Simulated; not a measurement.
**AlH₄+ (triplet): correlated methods under varied settings at distance Al1–H5 = 4.588 Å**

What do other methods and options give for AlH₄+ (triplet) at this geometry, and how long do they take?

The runs use an electronic-structure code, Gaussian basis; the settings change from run to run.

21 further runs of the same task are left out: 12 for a known fault of the program, 8 that didn't finish, 1 set aside as unsound or not needed.

## (1) The system

The geometry derives from a PBE0/def2-TZVP stationary point (not a proven minimum). One bond is set to the value named and the two fragments are kept rigid.

5 atoms, charge 1, spin multiplicity 3.

Atoms are counted from 1 here; the program's logs count them from 0.

Bond lengths: Al1–H2 1.663 Å, Al1–H3 1.663 Å, Al1–H4 1.663 Å. Angles: H2–Al1–H3 135.7°, H2–Al1–H4 64.5°, H3–Al1–H4 135.7°.

## (2) CCSDT/6-31G

Input file in.yaml:

```yaml
crystal:
  periodic: [false, false, false]
  atoms:
    - {symbol: Al, position_ang: [-0.036209, 0.080371, 0.035551]}
    - {symbol: H, position_ang: [0.584972, 1.490800, 0.661467]}
    - {symbol: H, position_ang: [-0.661162, -1.327045, 0.664485]}
    - {symbol: H, position_ang: [-0.666103, 1.483892, -0.597148]}
    - {symbol: H, position_ang: [1.711564, -3.799106, -1.680459]}
basis:
  gaussian: {orbitals: 6-31G}
total_charge: 1
magnetization: {spin_polarized: false, initial_magnetization: 2}
hamiltonian: {xc: {name: PBE}}
correlation: {method: ccsdt, electrons: outside_noble_gas}
output: {forces: true}
```

The run is started by

```
$ dft run in.yaml --threads 1 --pin off --events-out ev --progress --plain --max-ram 2393MiB
```

Standard output (excerpt; [...] marks lines left out):

```text
Functional definition: PBE
  name "PBE"
  cite "Perdew, Burke & Ernzerhof, Phys. Rev. Lett. 77, 3865 (1996) doi:10.1103/PhysRevLett.77.3865"
  parent pbe
[...]
450 factors; integrals over basis functions are off by at most 7.9e-8 eV
[...]
mean field -6642.76643796 eV, -244.1171639662 hartree, gradient 2.7e-6 eV, S^2 2.000000; 2 other end points of the search recorded, 0 dependent functions left out
5 core orbitals not correlated: weight in the atoms' cores, before any rotation towards them, 1.000 or more for the frozen orbitals, at most 0.000 for the correlated occupied ones
reference -6631.24540434 eV, -243.6937737898 hartree; 4, 2 occupied and 12, 14 virtual orbitals, 450 factors
second order -1.10657896 eV of doubles, -0.29131095 eV of singles
cycle   1  -1.74536004 eV  change   -3.5e-1 eV  update   6.5e-2
[...]
cycle  15  -2.00391550 eV  change   -1.1e-7 eV  update   4.3e-7
[...]
Total energy: -6633.24931984 eV, -243.7674163261 hartree
Atom 0 at    -0.036209     0.080371     0.035551 Å, force    -0.919821    -1.505523     0.922573 eV/Å
Atom 1 at     0.584972     1.490800     0.661467 Å, force     0.632695     0.530054     0.270900 eV/Å
Atom 2 at    -0.661162    -1.327045     0.664485 Å, force     0.560407     0.441785    -0.559474 eV/Å
Atom 3 at    -0.666103     1.483892    -0.597148 Å, force    -0.269989     0.525070    -0.637224 eV/Å
Atom 4 at     1.711564    -3.799106    -1.680459 Å, force    -0.003292     0.008613     0.003225 eV/Å
Dipole moment:     0.054949     0.270996    -0.056107 e Å
```

Wall time 3.7 s (1 thread of Arm Neoverse V1, shared host).

From the report: correlation -2.0039 eV; T1 0.051; largest double amplitude 0.07. The orbitals are Kohn-Sham ones, so correlation energy and T1 don't compare with those on Hartree-Fock orbitals.

## (3) CCSD(T)/def2-TZVP

Edit in.yaml of step 2 so:

```diff
@@ -9,7 +9,7 @@
 basis:
-  gaussian: {orbitals: 6-31G}
+  gaussian: {orbitals: def2-TZVP, fitting: {mean_field: def2-universal-jkfit}}
 total_charge: 1
 magnetization: {spin_polarized: false, initial_magnetization: 2}
-hamiltonian: {xc: {name: PBE}}
-correlation: {method: ccsdt, electrons: outside_noble_gas}
+hamiltonian: {xc: {name: r2SCAN}}
+correlation: {method: ccsd_t, electrons: outside_noble_gas}
 output: {forces: true}
```

Launched as before.

Standard output (excerpt; [...] marks lines left out):

```text
Functional definition: r2SCAN
  name "r2SCAN"
  cite "Furness, Kaplan, Ning, Perdew & Sun, J. Phys. Chem. Lett. 11, 8208 (2020) doi:10.1021/acs.jpclett.0c02405"
  cite "Furness, Kaplan, Ning, Perdew & Sun, J. Phys. Chem. Lett. 11, 9248 (2020) doi:10.1021/acs.jpclett.0c03077"
  parent r2scan
[...]
200 factors; integrals over basis functions are off by at most 1.4e0 eV
[...]
mean field -6647.10321060 eV, -244.2765374211 hartree, gradient 3.8e-6 eV, S^2 2.000000; 0 other end points of the search recorded, 0 dependent functions left out
5 core orbitals not correlated: weight in the atoms' cores, before any rotation towards them, 1.000 or more for the frozen orbitals, at most 0.000 for the correlated occupied ones
reference -6632.85622000 eV, -243.7529701737 hartree; 4, 2 occupied and 52, 54 virtual orbitals, 200 factors
second order -1.91128222 eV of doubles, -0.20971546 eV of singles
cycle   1  -2.51627822 eV  change   -3.9e-1 eV  update   5.4e-2
[...]
cycle  13  -2.70213963 eV  change    1.0e-6 eV  update   4.9e-7
perturbative correction -0.04738667 eV, -0.0017414280 hartree
[...]
Total energy: -6635.60574630 eV, -243.8540134015 hartree
Atom 0 at    -0.036209     0.080371     0.035551 Å, force    -1.130170    -1.155132     1.129739 eV/Å
Atom 1 at     0.584972     1.490800     0.661467 Å, force     0.216149     0.106831    -0.142096 eV/Å
Atom 2 at    -0.661162    -1.327045     0.664485 Å, force     0.773170     0.935967    -0.773675 eV/Å
Atom 3 at    -0.666103     1.483892    -0.597148 Å, force     0.142807     0.106426    -0.215880 eV/Å
Atom 4 at     1.711564    -3.799106    -1.680459 Å, force    -0.001956     0.005906     0.001912 eV/Å
Dipole moment:     0.083097     0.288548    -0.084183 e Å
```

Wall time 7.5 s (1 thread of Arm Neoverse V1, shared host).

From the report: correlation -2.7495 eV; T1 0.029; largest double amplitude 0.05. The orbitals are Kohn-Sham ones, so correlation energy and T1 don't compare with those on Hartree-Fock orbitals.

## (4) CCSD on ROHF/6-31++G**

Edit in.yaml of step 3 so:

```diff
@@ -9,7 +9,7 @@
 basis:
-  gaussian: {orbitals: def2-TZVP, fitting: {mean_field: def2-universal-jkfit}}
+  gaussian: {orbitals: "6-31++G**"}
 total_charge: 1
 magnetization: {spin_polarized: false, initial_magnetization: 2}
-hamiltonian: {xc: {name: r2SCAN}}
-correlation: {method: ccsd_t, electrons: outside_noble_gas}
-output: {forces: true}
+hamiltonian: {pseudopotentials: {relativity: scalar}}
+correlation: {method: ccsd, electrons: all}
+scf: {lower_state_search: off}
```

Launched as before.

Standard output (excerpt; [...] marks lines left out):

```text
Functional definition: HF
  name "HF"
  cite "Fock, Z. Phys. 61, 126 (1930) doi:10.1007/BF01340294"
  parent pbe
[...]
405 factors; integrals over basis functions are off by at most 1.1e-3 eV
[...]
mean field -6643.23661943 eV, -244.1344428167 hartree, gradient 9.9e-7 eV, S^2 2.000000; 0 other end points of the search recorded, 0 dependent functions left out
reference -6643.23661943 eV, -244.1344428167 hartree; 9, 7 occupied and 38, 40 virtual orbitals, 405 factors
second order -1.85303250 eV of doubles, -0.09572209 eV of singles
cycle   1  -2.29092106 eV  change   -3.4e-1 eV  update   5.3e-2
[...]
cycle  10  -2.48136530 eV  change   -1.5e-5 eV  update   1.3e-5
Total energy: -6645.71798473 eV, -244.2256313095 hartree
Relativity: scalar
Checks for a lower state left out: stability, starts, cluster_reference, orbital_swaps, neighbouring_geometries, increment
```

It took 0.99 s on 1 thread of Arm Neoverse V1, shared host.

From the report: correlation -2.4814 eV; T1 0.016; largest double amplitude 0.04.

## (5) CCSDT on UHF/6-31G

Input file in.yaml:

```yaml
crystal:
  periodic: [false, false, false]
  atoms:
    - {symbol: Al, position_ang: [-0.036209, 0.080371, 0.035551]}
    - {symbol: H, position_ang: [0.584972, 1.490800, 0.661467]}
    - {symbol: H, position_ang: [-0.661162, -1.327045, 0.664485]}
    - {symbol: H, position_ang: [-0.666103, 1.483892, -0.597148]}
    - {symbol: H, position_ang: [1.711564, -3.799106, -1.680459]}
basis:
  gaussian: {orbitals: 6-31G}
total_charge: 1
magnetization: {spin_polarized: true, initial_magnetization: 2}
correlation: {method: ccsdt, electrons: outside_noble_gas}
accuracy: high
scf: {lower_state_search: full}
output: {forces: true}
```

Same command.

Standard output (excerpt; [...] marks lines left out):

```text
Functional definition: HF
  name "HF"
  cite "Fock, Z. Phys. 61, 126 (1930) doi:10.1007/BF01340294"
  parent pbe
[...]
467 factors; integrals over basis functions are off by at most 4.7e-9 eV
[...]
mean field -6631.81171885 eV, -243.7145854642 hartree, gradient 1.5e-8 eV, S^2 2.053143; 5 other end points of the search recorded, 0 dependent functions left out
determinant -6631.81171885 eV, -243.7145854642 hartree, with singles and doubles -6633.26583867 eV, -243.7680233819 hartree
determinant -6628.38072804 eV, -243.5884988777 hartree, with singles and doubles -6630.25084936 eV, -243.6572245685 hartree
5 core orbitals not correlated: weight in the atoms' cores, before any rotation towards them, 1.000 or more for the frozen orbitals, at most 0.000 for the correlated occupied ones
reference -6631.81171885 eV, -243.7145854642 hartree; 4, 2 occupied and 12, 14 virtual orbitals, 467 factors
second order -0.92115533 eV of doubles, -0.00000000 eV of singles
cycle   1  -1.21315919 eV  change   -2.9e-1 eV  update   5.8e-2
[...]
cycle  28  -1.49884704 eV  change  -5.3e-10 eV  update  3.9e-10
[...]
Total energy: -6633.31056589 eV, -243.7696670770 hartree
Atom 0 at    -0.036209     0.080371     0.035551 Å, force    -0.921699    -1.503315     0.924429 eV/Å
Atom 1 at     0.584972     1.490800     0.661467 Å, force     0.631270     0.527683     0.269034 eV/Å
Atom 2 at    -0.661162    -1.327045     0.664485 Å, force     0.561827     0.444247    -0.560899 eV/Å
Atom 3 at    -0.666103     1.483892    -0.597148 Å, force    -0.268119     0.522717    -0.635775 eV/Å
Atom 4 at     1.711564    -3.799106    -1.680459 Å, force    -0.003279     0.008669     0.003212 eV/Å
Dipole moment:     0.055541     0.270264    -0.056691 e Å
```

It took 2.9 s on 1 thread of Arm Neoverse V1, shared host.

From the report: ⟨S²⟩ of the determinant 2.053 (pure triplet: 2.00); correlation -1.4988 eV; T1 0.023; largest double amplitude 0.07.

## (6) HF/6-31G

Edit in.yaml of step 5 so:

```diff
@@ -12,5 +12,3 @@
 magnetization: {spin_polarized: true, initial_magnetization: 2}
-correlation: {method: ccsdt, electrons: outside_noble_gas}
-accuracy: high
-scf: {lower_state_search: full}
-output: {forces: true}
+hamiltonian: {xc: hf}
+output: {orbitals: {seedname: orbitals}}
```

Same command.

Standard output:

```text
Functional definition: HF
  name "HF"
  cite "Fock, Z. Phys. 61, 126 (1930) doi:10.1007/BF01340294"
  parent pbe
  exchange = exact_x
  correlation = 0
267 factors; integrals over basis functions are off by at most 1.5e-4 eV
mean field evaluation 1: about -6631.2054 eV, gradient 6.3e0 eV
mean field evaluation 2: about -6631.2071 eV, gradient 6.3e0 eV
mean field evaluation 4: about -6631.7842 eV, gradient 8.0e-1 eV
mean field evaluation 8: about -6631.8116 eV, gradient 7.9e-3 eV
mean field -6631.81162743 eV, -243.7145821045 hartree, gradient 3.5e-5 eV, S^2 2.053140; 0 other end points of the search recorded, 0 dependent functions left out
reference -6631.81162743 eV, -243.7145821045 hartree; 9, 7 occupied and 12, 14 virtual orbitals, 267 factors
Total energy: -6631.81162743 eV, -243.7145821045 hartree
```

Wall time 0.12 s (1 thread of Arm Neoverse V1, shared host).

From the report: ⟨S²⟩ of the determinant 2.053 (pure triplet: 2.00).

## (7) NEVPT2(4,9)/cc-pVDZ

Edit in.yaml of step 6 so:

```diff
@@ -9,6 +9,5 @@
 basis:
-  gaussian: {orbitals: 6-31G}
+  gaussian: {orbitals: cc-pVDZ}
 total_charge: 1
-magnetization: {spin_polarized: true, initial_magnetization: 2}
-hamiltonian: {xc: hf}
-output: {orbitals: {seedname: orbitals}}
+magnetization: {spin_polarized: false, initial_magnetization: 2}
+correlation: {method: sc_nevpt2, electrons: outside_noble_gas, active_space: {window: {electrons: 4, orbitals: 9}, states: [{multiplicity: 3, weights: [1, 1, 1, 1]}]}}
```

Launched as before.

Standard output (excerpt; [...] marks lines left out):

```text
Functional definition: HF
  name "HF"
  cite "Fock, Z. Phys. 61, 126 (1930) doi:10.1007/BF01340294"
  parent pbe
[...]
682 factors; integrals over basis functions are off by at most 2.4e-7 eV
[...]
mean field -6632.83679036 eV, -243.7522561474 hartree, gradient 9.2e-7 eV, S^2 2.000000; 2 other end points of the search recorded, 0 dependent functions left out
reference -6632.83679036 eV, -243.7522561474 hartree; 9, 7 occupied and 29, 31 virtual orbitals, 682 factors
state -6633.43817168 eV, -243.7743565033 hartree
state -6629.86542707 eV, -243.6430605608 hartree
state -6628.88307063 eV, -243.6069596272 hartree
state -6628.24166775 eV, -243.5833885063 hartree
state -6633.43817168 eV, -243.7743565033 hartree; corrected -6634.83028317 eV, -243.8255156571 hartree
state -6629.86542707 eV, -243.6430605608 hartree; corrected -6631.46343204 eV, -243.7017861602 hartree
state -6628.88307063 eV, -243.6069596272 hartree; corrected -6630.26421531 eV, -243.6577157581 hartree
state -6628.24166775 eV, -243.5833885063 hartree; corrected -6629.73321771 eV, -243.6382019563 hartree
Total energy: -6631.57278706 eV, -243.7058048829 hartree
```

Wall time 9 s (1 thread of Arm Neoverse V1, shared host).

From the report: 1,296 determinants; active occupations (of the averaged states) 1.39, 1.04, 1.00, 0.51, 0.03, 0.02, 0.01, 0.00, 0.00.

## (8) All runs side by side

```tsv
level	correlated	functions	energy (eV)	time
CCSDT/6-31G (on PBE orbitals)	outside noble gas	21	-6633.2493	3.7 s
CCSD(T)/def2-TZVP (on r2SCAN orbitals)	outside noble gas	61	-6635.6057	7.5 s
CCSD on ROHF/6-31++G** (relativity set)	all	47	-6645.7180	0.99 s
CCSDT on UHF/6-31G	outside noble gas	21	-6633.3106	2.9 s
HF/6-31G		21	-6631.8116	0.12 s
NEVPT2(4,9)/cc-pVDZ (mean of several states)	outside noble gas	38	-6631.5728	9 s
```

## (9) Summary of results

| quantity | value |
| --- | --- |
| runs | 6 |
| quickest | HF/6-31G, 0.12 s |
| slowest | NEVPT2(4,9)/cc-pVDZ (mean of several states), 9 s |

In words: Total energies in different bases, with other cores or another treatment of relativity can't be set against each other. NEVPT2(4,9)/cc-pVDZ (mean of several states) took 75 times as long as HF/6-31G; the jobs differ in more than the method.
